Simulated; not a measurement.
**MgH (doublet): one geometry, many settings at distance Mg1–H2 = 1.744 Å**

What do other methods and options give for MgH (doublet) at this geometry, and how long do they take?

Program: an electronic-structure code, Gaussian basis. Level of theory: the settings change from run to run. These are calculated values, not measurements.

24 further runs of the same task are left out: 8 for a known fault of the program, 15 that didn't finish, 1 set aside as unsound or not needed. Runs told in other sessions of the task aren't counted.

### 1 The system

The geometry derives from a PBE0/def2-TZVP stationary point (not a proven minimum). One bond is set to the value named and the two fragments are kept rigid.

2 atoms, charge 0, spin multiplicity 2.

Atoms are counted from 1 here; the program's logs count them from 0.

Bond lengths: Mg1–H2 1.744 Å.

### 2 CASCI(1,3)/def2-mTZVP

in.yaml reads:

```yaml
crystal:
  periodic: [false, false, false]
  atoms:
    - {symbol: Mg, position_ang: [0.000000, 0.000000, 0.000000]}
    - {symbol: H, position_ang: [0.000000, 0.000000, 1.744200]}
basis:
  gaussian: {orbitals: def2-mTZVP}
magnetization: {spin_polarized: false, initial_magnetization: 1}
correlation: {active_space: {window: {electrons: 1, orbitals: 3}, fixed_orbitals: true}}
```

Launch:

```console
$ dft run in.yaml --threads 1 --pin off --events-out ev --progress --plain --max-ram 2393MiB
```

Standard output:

```text
Functional definition: HF
  name "HF"
  cite "Fock, Z. Phys. 61, 126 (1930) doi:10.1007/BF01340294"
  parent pbe
  exchange = exact_x
  correlation = 0
183 factors; integrals over basis functions are off by at most 2.3e-4 eV
mean field evaluation 1: about -5445.5664 eV, gradient 3.6e0 eV
mean field evaluation 2: about -5445.5695 eV, gradient 3.6e0 eV
mean field evaluation 4: about -5445.8677 eV, gradient 9.0e-1 eV
mean field evaluation 8: about -5445.9011 eV, gradient 1.0e-2 eV
mean field -5445.90112041 eV, -200.1331748106 hartree, gradient 1.6e-6 eV, S^2 0.750000; 0 other end points of the search recorded, 0 dependent functions left out
reference -5445.90112041 eV, -200.1331748106 hartree; 7, 6 occupied and 10, 11 virtual orbitals, 183 factors
state -5445.90112041 eV, -200.1331748106 hartree
WARN: the results are in doubt because the space or a class takes a part of the degenerate orbitals at 6.2823 eV
Total energy: -5445.90112041 eV, -200.1331748106 hartree
In doubt: the space or a class takes a part of the degenerate orbitals at 6.2823 eV
```

Wall time 0.12 s (1 thread of AMD EPYC 7B13, shared host).

From the report: 2 determinants; active occupations 1.00, 0.00, 0.00. With so small a space the active step adds no correlation: the energy is the mean field's. Mind the lines of doubt at the end of the log.

### 3 CCSDT on UHF/6-31G

in.yaml reads:

```yaml
crystal:
  periodic: [false, false, false]
  atoms:
    - {symbol: Mg, position_ang: [0.000000, 0.000000, 0.000000]}
    - {symbol: H, position_ang: [0.000000, 0.000000, 1.744200]}
basis:
  gaussian: {orbitals: 6-31G}
magnetization: {spin_polarized: true, initial_magnetization: 1}
correlation: {method: ccsdt, electrons: outside_noble_gas, diis_vectors: 12}
scf: {omitted_lower_state_checks: [cluster_reference]}
output: {forces: true}
```

Launched as before.

Standard output (excerpt; [...] marks lines left out):

```text
Functional definition: HF
  name "HF"
  cite "Fock, Z. Phys. 61, 126 (1930) doi:10.1007/BF01340294"
  parent pbe
[...]
286 factors; integrals over basis functions are off by at most 9.2e-8 eV
[...]
mean field -5445.85880909 eV, -200.1316198983 hartree, gradient 6.5e-6 eV, S^2 0.761549; 0 other end points of the search recorded, 0 dependent functions left out
5 core orbitals not correlated: weight in the atoms' cores, before any rotation towards them, 1.000 or more for the frozen orbitals, at most 0.000 for the correlated occupied ones
reference -5445.85880909 eV, -200.1316198983 hartree; 2, 1 occupied and 8, 9 virtual orbitals, 286 factors
second order -0.39489038 eV of doubles, -0.00000000 eV of singles
cycle   1  -0.52462085 eV  change   -1.3e-1 eV  update   4.4e-2
[...]
cycle  13  -0.65652734 eV  change    2.0e-7 eV  update   5.5e-8
[...]
Total energy: -5446.51533643 eV, -200.1557468330 hartree
Atom 0 at     0.000000     0.000000     0.000000 Å, force    -0.000000    -0.000000    -0.407655 eV/Å
Atom 1 at     0.000000     0.000000     1.744200 Å, force    -0.000000     0.000000     0.407655 eV/Å
Dipole moment:    -0.000000    -0.000000    -0.214612 e Å
Checks for a lower state left out: cluster_reference
```

It took 0.54 s on 1 thread of AMD EPYC 7B13, shared host.

From the report: ⟨S²⟩ of the determinant 0.762 (pure doublet: 0.75); correlation -0.6565 eV; T1 0.030; largest double amplitude 0.05.

### 4 CCSDT(Q)/B on UHF/def2-SVPD

in.yaml reads:

```yaml
crystal:
  periodic: [false, false, false]
  atoms:
    - {symbol: Mg, position_ang: [0.000000, 0.000000, 0.000000]}
    - {symbol: H, position_ang: [0.000000, 0.000000, 1.744200]}
basis:
  gaussian: {orbitals: def2-SVPD}
magnetization: {spin_polarized: true, initial_magnetization: 1}
correlation: {method: ccsdt_q_b, electrons: outside_noble_gas}
accuracy: high
output: {forces: true}
```

Launched as before.

Standard output (excerpt; [...] marks lines left out):

```text
Functional definition: HF
  name "HF"
  cite "Fock, Z. Phys. 61, 126 (1930) doi:10.1007/BF01340294"
  parent pbe
[...]
452 factors; integrals over basis functions are off by at most 3.6e-9 eV
[...]
mean field -5444.36964582 eV, -200.0768941575 hartree, gradient 5.3e-8 eV, S^2 0.759806; 1 other end points of the search recorded, 0 dependent functions left out
determinant -5444.36964582 eV, -200.0768941575 hartree, with singles and doubles -5445.36595557 eV, -200.1135078657 hartree
determinant -5441.95575022 eV, -199.9881851305 hartree, with singles and doubles -5442.95968281 eV, -200.0250789725 hartree
5 core orbitals not correlated: weight in the atoms' cores, before any rotation towards them, 1.000 or more for the frozen orbitals, at most 0.000 for the correlated occupied ones
reference -5444.36964582 eV, -200.0768941575 hartree; 2, 1 occupied and 22, 23 virtual orbitals, 452 factors
second order -0.69761305 eV of doubles, -0.00000000 eV of singles
cycle   1  -0.87693822 eV  change   -1.8e-1 eV  update   4.2e-2
[...]
cycle  22  -0.99626661 eV  change   4.9e-11 eV  update  1.7e-10
perturbative correction 0.00000000 eV, 0.0000000000 hartree
[...]
Total energy: -5445.36591243 eV, -200.1135062801 hartree
Atom 0 at     0.000000     0.000000     0.000000 Å, force     0.000000     0.000000    -0.038319 eV/Å
Atom 1 at     0.000000     0.000000     1.744200 Å, force    -0.000000    -0.000000     0.038319 eV/Å
Dipole moment:    -0.000000     0.000000    -0.270050 e Å
```

Wall time 3.9 s (1 thread of AMD EPYC 7B13, shared host).

From the report: ⟨S²⟩ of the determinant 0.760 (pure doublet: 0.75); correlation -0.9963 eV; T1 0.020; largest double amplitude 0.04.

### 5 CCSDT/def2-SVPD

in.yaml reads:

```yaml
crystal:
  periodic: [false, false, false]
  atoms:
    - {symbol: Mg, position_ang: [0.000000, 0.000000, 0.000000]}
    - {symbol: H, position_ang: [0.000000, 0.000000, 1.744200]}
basis:
  gaussian: {orbitals: def2-SVPD}
magnetization: {spin_polarized: false, initial_magnetization: 1}
hamiltonian: {xc: {name: PBE0}}
correlation: {method: ccsdt, electrons: valence, diis_vectors: 4}
scf: {omitted_lower_state_checks: [cluster_reference]}
```

Same command.

Standard output (excerpt; [...] marks lines left out):

```text
Functional definition: PBE0
  name "PBE0"
  cite "Adamo & Barone, J. Chem. Phys. 110, 6158 (1999) doi:10.1063/1.478522"
  cite "Perdew, Burke & Ernzerhof, Phys. Rev. Lett. 77, 3865 (1996) doi:10.1103/PhysRevLett.77.3865"
  parent pbe
[...]
401 factors; integrals over basis functions are off by at most 2.0e-7 eV
[...]
mean field -5454.27666546 eV, -200.4409704140 hartree, gradient 8.7e-7 eV, S^2 0.750000; 0 other end points of the search recorded, 0 dependent functions left out
1 core orbitals not correlated: weight in the atoms' cores, before any rotation towards them, 1.000 or more for the frozen orbitals, at most 0.000 for the correlated occupied ones
reference -5444.21930056 eV, -200.0713690712 hartree; 6, 5 occupied and 22, 23 virtual orbitals, 401 factors
second order -0.97214293 eV of doubles, -0.09909475 eV of singles
cycle   1  -1.23552354 eV  change   -1.7e-1 eV  update   4.2e-2
[...]
cycle  13  -1.34862661 eV  change    5.2e-7 eV  update   7.7e-7
Total energy: -5445.56792717 eV, -200.1209301851 hartree
Checks for a lower state left out: cluster_reference
```

Run time: 2.5 s. Hardware: 1 thread of AMD EPYC 7B13, shared host.

From the report: correlation -1.3486 eV; T1 0.016; largest double amplitude 0.05. The orbitals are Kohn-Sham ones, so correlation energy and T1 don't compare with those on Hartree-Fock orbitals.

### 6 CASSCF(3,10)/def2-TZVP

in.yaml reads:

```yaml
crystal:
  periodic: [false, false, false]
  atoms:
    - {symbol: Mg, position_ang: [0.000000, 0.000000, 0.000000]}
    - {symbol: H, position_ang: [0.000000, 0.000000, 1.744200]}
basis:
  gaussian: {orbitals: def2-TZVP, point_charges: [{charge: -0.50, position_ang: [4.666, -0.126, 0.073]}]}
magnetization: {spin_polarized: false, initial_magnetization: 1}
hamiltonian: {pseudopotentials: {relativity: scalar}}
correlation: {active_space: {window: {electrons: 3, orbitals: 10}}}
```

Launched as before.

Standard output:

```text
Functional definition: HF
  name "HF"
  cite "Fock, Z. Phys. 61, 126 (1930) doi:10.1007/BF01340294"
  parent pbe
  exchange = exact_x
  correlation = 0
330 factors; integrals over basis functions are off by at most 1.2e-3 eV
mean field evaluation 1: about -5453.5237 eV, gradient 4.7e0 eV
mean field evaluation 2: about -5453.5247 eV, gradient 4.7e0 eV
mean field evaluation 4: about -5453.9840 eV, gradient 1.0e0 eV
mean field evaluation 8: about -5454.0261 eV, gradient 1.5e-3 eV
mean field -5454.02614838 eV, -200.4317640811 hartree, gradient 1.7e-6 eV, S^2 0.750000; 0 other end points of the search recorded, 0 dependent functions left out
reference -5454.02614838 eV, -200.4317640811 hartree; 7, 6 occupied and 31, 32 virtual orbitals, 330 factors
state -5454.96819603 eV, -200.4663836938 hartree
Total energy: -5454.96819603 eV, -200.4663836938 hartree
Relativity: scalar
```

It took 2.2 s on 1 thread of AMD EPYC 7B13, shared host.

From the report: 450 determinants; active occupations 1.94, 0.99, 0.03, 0.01, 0.01, 0.01, 0.00, 0.00, 0.00, 0.00.

### 7 CCSDT on UHF/6-31G*

in.yaml reads:

```yaml
crystal:
  periodic: [false, false, false]
  atoms:
    - {symbol: Mg, position_ang: [0.000000, 0.000000, 0.000000]}
    - {symbol: H, position_ang: [0.000000, 0.000000, 1.744200]}
basis:
  gaussian: {orbitals: "6-31G*"}
magnetization: {spin_polarized: true, initial_magnetization: 1}
hamiltonian: {pseudopotentials: {relativity: scalar}}
correlation: {method: ccsdt, electrons: all}
scf: {lower_state_search: off}
output: {forces: true}
```

The command is unchanged.

Standard output (excerpt; [...] marks lines left out):

```text
Functional definition: HF
  name "HF"
  cite "Fock, Z. Phys. 61, 126 (1930) doi:10.1007/BF01340294"
  parent pbe
[...]
301 factors; integrals over basis functions are off by at most 2.2e-7 eV
[...]
mean field -5453.61161011 eV, -200.4165300808 hartree, gradient 2.5e-6 eV, S^2 0.760678; 0 other end points of the search recorded, 0 dependent functions left out
reference -5453.61161011 eV, -200.4165300808 hartree; 7, 6 occupied and 14, 15 virtual orbitals, 301 factors
second order -0.66235719 eV of doubles, -0.00000000 eV of singles
cycle   1  -0.80435136 eV  change   -1.4e-1 eV  update   4.4e-2
[...]
cycle  12  -0.93806269 eV  change   -6.8e-7 eV  update   8.8e-7
[...]
Total energy: -5454.54967280 eV, -200.4510032489 hartree
Relativity: scalar
Atom 0 at     0.000000     0.000000     0.000000 Å, force    -0.000000    -0.000000    -0.202919 eV/Å
Atom 1 at     0.000000     0.000000     1.744200 Å, force    -0.000000    -0.000000     0.202919 eV/Å
Dipole moment:     0.000000    -0.000000    -0.210466 e Å
Checks for a lower state left out: starts, cluster_reference, orbital_swaps, neighbouring_geometries, increment
```

Run time: 9 s. Hardware: 1 thread of AMD EPYC 7B13, shared host.

From the report: ⟨S²⟩ of the determinant 0.761 (pure doublet: 0.75); correlation -0.9381 eV; T1 0.015; largest double amplitude 0.05.

### 8 All runs side by side

 † marks a result that the program doubts.

| level | correlated | functions | energy (eV) | time |
| --- | --- | --- | --- | --- |
| CASCI(1,3)/def2-mTZVP † |  | 17 | -5445.9011 | 0.12 s |
| CCSDT on UHF/6-31G | outside noble gas | 15 | -5446.5153 | 0.54 s |
| CCSDT(Q)/B on UHF/def2-SVPD | outside noble gas | 29 | -5445.3659 | 3.9 s |
| CCSDT/def2-SVPD (on PBE0 orbitals) | valence | 29 | -5445.5679 | 2.5 s |
| CASSCF(3,10)/def2-TZVP (beside a point charge, relativity set) |  | 38 | -5454.9682 | 2.2 s |
| CCSDT on UHF/6-31G* (relativity set) | all | 21 | -5454.5497 | 9 s |

### 9 Results

| quantity | value |
| --- | --- |
| runs | 6 |
| quickest | CASCI(1,3)/def2-mTZVP †, 0.12 s |
| slowest | CCSDT on UHF/6-31G* (relativity set), 9 s |

In words: Total energies in different bases, with other cores or another treatment of relativity can't be set against each other. CCSDT on UHF/6-31G* (relativity set) took 75 times as long as CASCI(1,3)/def2-mTZVP †; the jobs differ in more than the method.
